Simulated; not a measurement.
All numbers below come from DFT PBE, scalar-relativistic, plane waves, PAW. All cells share a 420 eV cutoff and Γ-centred k meshes spaced at most 0.3 Å⁻¹ (0.19 for metals, 2π included).

Formation energies are uncorrected and refer to the lowest elemental structures computed at the same level.

All energies are static (0 K, no zero-point motion). The comparison covers the computed candidates alone. For metals, differences of a few meV/atom aren't resolved. No dispersion correction is applied, so the spacing between layers, chains or molecules is poorly fixed, and with it the volume and density (B3I I4/mmm, B2I P6/mmm, B2I3 R-3c, BI3 P6_3/m). Spin–orbit coupling is left out.

(1) Do B and I form a compound? The compositions tried were B3I, B2I, B3I2, BI, B2I3, BI2, BI3.

Results:

(1) Yes. Stable among them: BI3 (P6_3/m (No. 176), -0.05 eV/atom).

Time and hardware: 21 of the runs behind this needed 0.82 s to 8.6 min of wall time each (median 52 s), on 1 to 8 threads of various Arm Neoverse and Intel Xeon processors (where recorded). Some shared hosts; development build.
